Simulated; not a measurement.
# Be2− (sextet): a spread of methods, bases and active spaces

What do other methods, bases and active spaces give for Be2− (sextet) at this geometry, and how long do they take?

Computed with an electronic-structure code, Gaussian basis. Level: the settings change from run to run.

### 1 The geometry

The geometry is a PBE0/def2-TZVPD stationary point (not a proven minimum) of the parent state, kept for this charge and spin.

2 atoms, charge -1, spin multiplicity 6.

Atoms are counted from 1 here; the program's logs count them from 0.

No contacts short enough for the rule that draws bonds.

### 2 BCCD on UHF/STO-3G

File in.yaml:

```yaml
crystal:
  periodic: [false, false, false]
  atoms:
    - {symbol: Be, position_ang: [0.000000, 0.000000, 0.000000]}
    - {symbol: Be, position_ang: [0.000000, 0.000000, 2.024400]}
basis:
  gaussian: {orbitals: STO-3G}
total_charge: -1
magnetization: {spin_polarized: true, initial_magnetization: 5}
correlation: {method: bccd, electrons: all}
accuracy: high
```

Started as:

```sh
dft run in.yaml --threads 1 --pin off --events-out ev --progress --plain --max-ram 2393MiB
```

Log, shortened:

```text
Functional definition: HF
  name "HF"
  cite "Fock, Z. Phys. 61, 126 (1930) doi:10.1007/BF01340294"
  parent pbe
[...]
149 factors; integrals over basis functions are off by at most 4.0e-9 eV
[...]
mean field -776.48849966 eV, -28.5354260396 hartree, gradient 1.3e-8 eV, S^2 8.750000; 4 other end points of the search recorded, 0 dependent functions left out
determinant -776.48849966 eV, -28.5354260396 hartree, with singles and doubles -777.22717565 eV, -28.5625718816 hartree
determinant -773.94482612 eV, -28.4419477611 hartree, with singles and doubles -773.97510329 eV, -28.4430604268 hartree
determinant -773.41389526 eV, -28.4224364122 hartree, with singles and doubles -773.78914957 eV, -28.4362267536 hartree
reference -776.48849966 eV, -28.5354260396 hartree; 7, 2 occupied and 3, 8 virtual orbitals, 149 factors
second order -0.46123998 eV of doubles, -0.00000000 eV of singles
cycle   1  -0.73861446 eV  change    6.2e-5 eV  update   4.6e-5
[...]
cycle  11  -0.73854597 eV  change  -7.3e-10 eV  update  4.1e-10
Total energy: -777.22704563 eV, -28.5625671034 hartree
```

Run time: 1.3 s. Hardware: 1 thread of Intel Xeon at 2.50GHz, shared host.

From the report: ⟨S²⟩ of the determinant 8.750 (pure sextet: 8.75); correlation -0.7385 eV; largest double amplitude 0.20.

### 3 NEVPT2(5,8)/def2-TZVP

File in.yaml:

```yaml
crystal:
  periodic: [false, false, false]
  atoms:
    - {symbol: Be, position_ang: [0.000000, 0.000000, 0.000000]}
    - {symbol: Be, position_ang: [0.000000, 0.000000, 2.024400]}
basis:
  gaussian: {orbitals: def2-TZVP}
total_charge: -1
magnetization: {spin_polarized: false, initial_magnetization: 5}
correlation: {method: sc_nevpt2, electrons: outside_noble_gas, active_space: {window: {electrons: 5, orbitals: 8}}}
```

Same command.

Log:

```text
Functional definition: HF
  name "HF"
  cite "Fock, Z. Phys. 61, 126 (1930) doi:10.1007/BF01340294"
  parent pbe
  exchange = exact_x
  correlation = 0
314 factors; integrals over basis functions are off by at most 9.0e-4 eV
mean field evaluation 1: about -787.0127 eV, gradient 1.3e1 eV
mean field evaluation 2: about -787.0290 eV, gradient 1.3e1 eV
mean field evaluation 4: about -791.8790 eV, gradient 1.5e0 eV
mean field evaluation 8: about -791.9576 eV, gradient 3.0e-1 eV
mean field evaluation 16: about -791.9485 eV, gradient 5.9e-1 eV
mean field -791.96174851 eV, -29.1040574468 hartree, gradient 7.7e-6 eV, S^2 8.750000; 3 other end points of the search recorded, 0 dependent functions left out
reference -791.96174851 eV, -29.1040574468 hartree; 7, 2 occupied and 31, 36 virtual orbitals, 314 factors
state -792.28014128 eV, -29.1157581654 hartree
state -792.28014128 eV, -29.1157581654 hartree; corrected -792.71384722 eV, -29.1316965645 hartree
Total energy: -792.71384722 eV, -29.1316965645 hartree
```

It took 3 s on 1 thread of Intel Xeon at 2.50GHz, shared host.

From the report: 8 determinants; active occupations 1.00, 1.00, 0.99, 0.98, 0.98, 0.02, 0.02, 0.01.

### 4 CCSDT on UHF/STO-3G

File in.yaml:

```yaml
crystal:
  periodic: [false, false, false]
  atoms:
    - {symbol: Be, position_ang: [0.000000, 0.000000, 0.000000]}
    - {symbol: Be, position_ang: [0.000000, 0.000000, 2.024400]}
basis:
  gaussian: {orbitals: STO-3G}
total_charge: -1
magnetization: {spin_polarized: true, initial_magnetization: 5}
correlation: {method: ccsdt, electrons: outside_noble_gas}
scf: {omitted_lower_state_checks: [cluster_reference]}
output: {forces: true}
```

Launched as before.

Log, shortened:

```text
Functional definition: HF
  name "HF"
  cite "Fock, Z. Phys. 61, 126 (1930) doi:10.1007/BF01340294"
  parent pbe
[...]
149 factors; integrals over basis functions are off by at most 1.9e-8 eV
[...]
mean field -776.48849966 eV, -28.5354260396 hartree, gradient 1.9e-6 eV, S^2 8.750000; 2 other end points of the search recorded, 0 dependent functions left out
2 core orbitals not correlated: weight in the atoms' cores, before any rotation towards them, 1.000 or more for the frozen orbitals, at most 0.000 for the correlated occupied ones
reference -776.48849966 eV, -28.5354260396 hartree; 5, 0 occupied and 3, 8 virtual orbitals, 149 factors
second order -0.44386920 eV of doubles, -0.00000000 eV of singles
cycle   1  -0.61208146 eV  change   -1.7e-1 eV  update   5.3e-2
[...]
cycle  13  -0.72227791 eV  change   -4.4e-8 eV  update   7.1e-8
[...]
Total energy: -777.21077757 eV, -28.5619692634 hartree
Atom 0 at     0.000000     0.000000     0.000000 Å, force    -0.000000     0.000000     1.539327 eV/Å
Atom 1 at     0.000000     0.000000     2.024400 Å, force    -0.000000     0.000000    -1.539327 eV/Å
Dipole moment:    -0.000000     0.000000     0.000000 e Å
Checks for a lower state left out: cluster_reference
```

It took 1.1 s on 1 thread of Intel Xeon at 2.50GHz, shared host.

From the report: ⟨S²⟩ of the determinant 8.750 (pure sextet: 8.75); correlation -0.7223 eV; T1 0.003; largest double amplitude 0.20.

### 5 MP2 on ROHF/aug-cc-pVDZ

File in.yaml:

```yaml
crystal:
  periodic: [false, false, false]
  atoms:
    - {symbol: Be, position_ang: [0.000000, 0.000000, 0.000000]}
    - {symbol: Be, position_ang: [0.000000, 0.000000, 2.024400]}
basis:
  gaussian: {orbitals: aug-cc-pVDZ}
total_charge: -1
magnetization: {spin_polarized: false, initial_magnetization: 5}
correlation: {method: mp2, electrons: all}
accuracy: high
```

The command is unchanged.

Log, shortened:

```text
Functional definition: HF
  name "HF"
  cite "Fock, Z. Phys. 61, 126 (1930) doi:10.1007/BF01340294"
  parent pbe
[...]
811 factors; integrals over basis functions are off by at most 2.7e-9 eV
[...]
mean field -792.04127596 eV, -29.1069800267 hartree, gradient 2.5e-8 eV, S^2 8.750000; 6 other end points of the search recorded, 0 dependent functions left out
[...]
reference -792.04127596 eV, -29.1069800267 hartree; 7, 2 occupied and 39, 44 virtual orbitals, 811 factors
second order -0.75771895 eV of doubles, -0.00017136 eV of singles
Total energy: -792.79916627 eV, -29.1348319819 hartree
```

Run time: 4.2 s. Hardware: 1 thread of Intel Xeon at 2.50GHz, shared host.

### 6 HF/6-31G

File in.yaml:

```yaml
crystal:
  periodic: [false, false, false]
  atoms:
    - {symbol: Be, position_ang: [0.000000, 0.000000, 0.000000]}
    - {symbol: Be, position_ang: [0.000000, 0.000000, 2.024400]}
basis:
  gaussian: {orbitals: 6-31G}
total_charge: -1
magnetization: {spin_polarized: true, initial_magnetization: 5}
hamiltonian: {xc: hf}
output: {forces: true, orbitals: {seedname: orbitals}}
```

Same command.

Log:

```text
Functional definition: HF
  name "HF"
  cite "Fock, Z. Phys. 61, 126 (1930) doi:10.1007/BF01340294"
  parent pbe
  exchange = exact_x
  correlation = 0
250 factors; integrals over basis functions are off by at most 2.4e-4 eV
mean field evaluation 1: about -790.2122 eV, gradient 6.4e0 eV
mean field evaluation 2: about -790.3452 eV, gradient 6.4e0 eV
mean field evaluation 4: about -791.1822 eV, gradient 2.3e-1 eV
mean field evaluation 8: about -791.1826 eV, gradient 1.1e-3 eV
mean field evaluation 16: about -791.1801 eV, gradient 1.3e-1 eV
mean field -791.18259104 eV, -29.0754239380 hartree, gradient 4.7e-6 eV, S^2 8.750002; 0 other end points of the search recorded, 0 dependent functions left out
the calculation of the forces begins
reference -791.18259104 eV, -29.0754239380 hartree; 7, 2 occupied and 11, 16 virtual orbitals, 250 factors
Total energy: -791.18259104 eV, -29.0754239380 hartree
Atom 0 at     0.000000     0.000000     0.000000 Å, force     0.000000     0.000000     0.053459 eV/Å
Atom 1 at     0.000000     0.000000     2.024400 Å, force    -0.000000    -0.000000    -0.053459 eV/Å
Dipole moment:     0.000000    -0.000000     0.000000 e Å
```

It took 0.37 s on 1 thread of Intel Xeon at 2.50GHz, shared host.

From the report: ⟨S²⟩ of the determinant 8.750 (pure sextet: 8.75).

### 7 BCCD on ROHF/aug-cc-pVDZ

File in.yaml:

```yaml
crystal:
  periodic: [false, false, false]
  atoms:
    - {symbol: Be, position_ang: [0.000000, 0.000000, 0.000000]}
    - {symbol: Be, position_ang: [0.000000, 0.000000, 2.024400]}
basis:
  gaussian: {orbitals: aug-cc-pVDZ}
total_charge: -1
magnetization: {spin_polarized: false, initial_magnetization: 5}
correlation: {method: bccd, electrons: outside_noble_gas}
output: {forces: true}
```

The command is unchanged.

Log, shortened:

```text
Functional definition: HF
  name "HF"
  cite "Fock, Z. Phys. 61, 126 (1930) doi:10.1007/BF01340294"
  parent pbe
[...]
420 factors; integrals over basis functions are off by at most 1.0e-3 eV
[...]
mean field -792.04116773 eV, -29.1069760493 hartree, gradient 6.8e-6 eV, S^2 8.750000; 16 other end points of the search recorded, 0 dependent functions left out
[...]
determinant -792.04116773 eV, -29.1069760493 hartree, with singles and doubles -793.06010474 eV, -29.1444212936 hartree
determinant -790.24297083 eV, -29.0408935320 hartree, with singles and doubles -790.80014002 eV, -29.0613691221 hartree
determinant -790.04266062 eV, -29.0335322675 hartree, with singles and doubles -790.60396996 eV, -29.0541600053 hartree
determinant -790.02777583 eV, -29.0329852615 hartree, with singles and doubles -790.71315442 eV, -29.0581724602 hartree
[...]
determinant -789.54727127 eV, -29.0153270450 hartree, with singles and doubles -790.64525016 eV, -29.0556770247 hartree
determinant -789.47880424 eV, -29.0128109279 hartree, with singles and doubles -790.59632062 eV, -29.0538788972 hartree
2 core orbitals not correlated: weight in the atoms' cores, before any rotation towards them, 1.000 or more for the frozen orbitals, at most 0.000 for the correlated occupied ones
reference -792.04116773 eV, -29.1069760493 hartree; 5, 0 occupied and 39, 44 virtual orbitals, 420 factors
second order -0.70671478 eV of doubles, -0.00000001 eV of singles
cycle   1  -1.02255584 eV  change    6.5e-4 eV  update   1.8e-3
[...]
cycle   9  -1.02202160 eV  change   -6.2e-9 eV  update   1.8e-7
[...]
Total energy: -793.06318933 eV, -29.1445346504 hartree
Atom 0 at     0.000000     0.000000     0.000000 Å, force     0.000000    -0.000000    -0.190389 eV/Å
Atom 1 at     0.000000     0.000000     2.024400 Å, force    -0.000000    -0.000000     0.190389 eV/Å
Dipole moment:    -0.000000    -0.000000     0.000000 e Å
```

It took 18 s on 1 thread of Intel Xeon at 2.50GHz, shared host.

From the report: correlation -1.0220 eV; largest double amplitude 0.09.

### 8 CASSCF(5,10)/def2-SVP

File in.yaml:

```yaml
crystal:
  periodic: [false, false, false]
  atoms:
    - {symbol: Be, position_ang: [0.000000, 0.000000, 0.000000]}
    - {symbol: Be, position_ang: [0.000000, 0.000000, 2.024400]}
basis:
  gaussian: {orbitals: def2-SVP}
total_charge: -1
magnetization: {spin_polarized: false, initial_magnetization: 5}
hamiltonian: {pseudopotentials: {relativity: scalar}}
correlation: {active_space: {window: {electrons: 5, orbitals: 10}, states: [{multiplicity: 6, weights: [1, 1, 0.5, 0.5]}]}}
accuracy: high
```

Launched as before.

Log:

```text
Functional definition: HF
  name "HF"
  cite "Fock, Z. Phys. 61, 126 (1930) doi:10.1007/BF01340294"
  parent pbe
  exchange = exact_x
  correlation = 0
431 factors; integrals over basis functions are off by at most 1.8e-9 eV
mean field evaluation 1: about -788.3633 eV, gradient 1.1e1 eV
mean field evaluation 2: about -788.4916 eV, gradient 1.1e1 eV
mean field evaluation 4: about -791.2215 eV, gradient 4.5e-1 eV
mean field evaluation 8: about -791.2170 eV, gradient 3.6e-4 eV
mean field evaluation 16: about -791.2169 eV, gradient 5.6e-2 eV
mean field -791.21698985 eV, -29.0766880707 hartree, gradient 1.4e-8 eV, S^2 8.750000; 2 other end points of the search recorded, 0 dependent functions left out
reference -791.21698985 eV, -29.0766880707 hartree; 7, 2 occupied and 11, 16 virtual orbitals, 431 factors
state -791.59479769 eV, -29.0905722529 hartree
state -789.03660741 eV, -28.9965604942 hartree
state -789.02207350 eV, -28.9960263829 hartree
state -788.91164109 eV, -28.9919680665 hartree
Total energy: -789.86608747 eV, -29.0270433239 hartree
Relativity: scalar
```

Run time: 16 s. Hardware: 1 thread of Intel Xeon at 2.50GHz, shared host.

From the report: 252 determinants; active occupations 1.00, 1.00, 1.00, 0.71, 0.61, 0.39, 0.29, 0.00, 0.00, 0.00.

### 9 NEVPT2(5,8)/pcseg-2

File in.yaml:

```yaml
crystal:
  periodic: [false, false, false]
  atoms:
    - {symbol: Be, position_ang: [0.000000, 0.000000, 0.000000]}
    - {symbol: Be, position_ang: [0.000000, 0.000000, 2.024400]}
basis:
  gaussian: {orbitals: pcseg-2, fitting: {mean_field: def2-universal-jkfit}}
total_charge: -1
magnetization: {spin_polarized: false, initial_magnetization: 5}
correlation: {method: sc_nevpt2, electrons: outside_noble_gas, active_space: {window: {electrons: 5, orbitals: 8}}}
```

Same command.

Log:

```text
Functional definition: HF
  name "HF"
  cite "Fock, Z. Phys. 61, 126 (1930) doi:10.1007/BF01340294"
  parent pbe
  exchange = exact_x
  correlation = 0
102 factors; integrals over basis functions are off by at most 4.2e-1 eV
mean field evaluation 1: about -787.6652 eV, gradient 1.3e1 eV
mean field evaluation 2: about -791.4775 eV, gradient 3.8e0 eV
mean field evaluation 4: about -791.7672 eV, gradient 3.1e-1 eV
mean field evaluation 8: about -790.7136 eV, gradient 3.7e0 eV
mean field -791.76878288 eV, -29.0969660906 hartree, gradient 2.7e-6 eV, S^2 8.750000; 2 other end points of the search recorded, 0 dependent functions left out
reference -791.76878288 eV, -29.0969660906 hartree; 7, 2 occupied and 23, 28 virtual orbitals, 102 factors
state -792.08880812 eV, -29.1087268012 hartree
state -792.08880812 eV, -29.1087268012 hartree; corrected -792.47218920 eV, -29.1228157960 hartree
Total energy: -792.47218920 eV, -29.1228157960 hartree
```

It took 1.6 s on 1 thread of Intel Xeon at 2.50GHz, shared host.

From the report: 8 determinants; active occupations 1.00, 1.00, 0.99, 0.98, 0.98, 0.02, 0.02, 0.01.

### 10 CCSD on ROHF/def2-SVPD

File in.yaml:

```yaml
crystal:
  periodic: [false, false, false]
  atoms:
    - {symbol: Be, position_ang: [0.000000, 0.000000, 0.000000]}
    - {symbol: Be, position_ang: [0.000000, 0.000000, 2.024400]}
basis:
  gaussian: {orbitals: def2-SVPD}
total_charge: -1
magnetization: {spin_polarized: false, initial_magnetization: 5}
correlation: {method: ccsd, electrons: outside_noble_gas}
output: {forces: true}
```

The command is unchanged.

Log, shortened:

```text
Functional definition: HF
  name "HF"
  cite "Fock, Z. Phys. 61, 126 (1930) doi:10.1007/BF01340294"
  parent pbe
[...]
309 factors; integrals over basis functions are off by at most 1.7e-4 eV
[...]
mean field -791.16242015 eV, -29.0746826714 hartree, gradient 1.5e-6 eV, S^2 8.750000; 8 other end points of the search recorded, 0 dependent functions left out
determinant -791.16242015 eV, -29.0746826714 hartree, with singles and doubles -791.82398046 eV, -29.0989945642 hartree
determinant -788.96015039 eV, -28.9937507504 hartree, with singles and doubles -789.28582850 eV, -29.0057192002 hartree
determinant -788.57443942 eV, -28.9795761339 hartree, with singles and doubles -789.23631118 eV, -29.0038994722 hartree
determinant -788.25036496 eV, -28.9676666170 hartree, with singles and doubles -789.09214618 eV, -28.9986015063 hartree
determinant -787.85485039 eV, -28.9531317247 hartree, with singles and doubles -788.34373518 eV, -28.9710979092 hartree
determinant -787.78026920 eV, -28.9503909163 hartree, with singles and doubles -788.15260788 eV, -28.9640741105 hartree
2 core orbitals not correlated: weight in the atoms' cores, before any rotation towards them, 1.000 or more for the frozen orbitals, at most 0.000 for the correlated occupied ones
reference -791.16242015 eV, -29.0746826714 hartree; 5, 0 occupied and 17, 22 virtual orbitals, 309 factors
second order -0.43696202 eV of doubles, -0.00000000 eV of singles
cycle   1  -0.66172169 eV  change   -1.6e-4 eV  update   8.0e-5
[...]
cycle   5  -0.66181766 eV  change   -1.3e-7 eV  update   3.5e-7
[...]
Total energy: -791.82423781 eV, -29.0990040219 hartree
Atom 0 at     0.000000     0.000000     0.000000 Å, force    -0.000000    -0.000000    -0.418379 eV/Å
Atom 1 at     0.000000     0.000000     2.024400 Å, force    -0.000000    -0.000000     0.418379 eV/Å
Dipole moment:    -0.000000     0.000000     0.000000 e Å
```

Wall time 3.4 s (1 thread of Intel Xeon at 2.50GHz, shared host).

From the report: correlation -0.6618 eV; T1 0.011; largest double amplitude 0.07.

### 11 The runs in one table

Where basis and cores are those of an earlier UCCSDT(Q)/aug-cc-pVDZ run (-793.1117 eV), and the state is the same kind, the miss against it is given.

```
                                                         level         correlated  functions  energy (eV)  from UCCSDT(Q) (meV)    time
                                            BCCD on UHF/STO-3G                all         10    -777.2270                         1.3 s
                                         NEVPT2(5,8)/def2-TZVP  outside noble gas         38    -792.7138                           3 s
                                           CCSDT on UHF/STO-3G  outside noble gas         10    -777.2108                         1.1 s
                                       MP2 on ROHF/aug-cc-pVDZ                all         46    -792.7992                         4.2 s
                                                      HF/6-31G                            18    -791.1826                        0.37 s
                                      BCCD on ROHF/aug-cc-pVDZ  outside noble gas         46    -793.0632                  48.5    18 s
CASSCF(5,10)/def2-SVP (mean of several states, relativity set)                            18    -789.8661                          16 s
                                           NEVPT2(5,8)/pcseg-2  outside noble gas         30    -792.4722                         1.6 s
                                        CCSD on ROHF/def2-SVPD  outside noble gas         24    -791.8242                         3.4 s
```

### 12 Outcome

| quantity | value |
| --- | --- |
| runs | 9 |
| quickest | HF/6-31G, 0.37 s |
| slowest | BCCD on ROHF/aug-cc-pVDZ, 18 s |
| nearest to UCCSDT(Q) | BCCD on ROHF/aug-cc-pVDZ (+48.5 meV) |

In words: Total energies in different bases or with other cores can't be set against each other. BCCD on ROHF/aug-cc-pVDZ took 49 times as long as HF/6-31G.
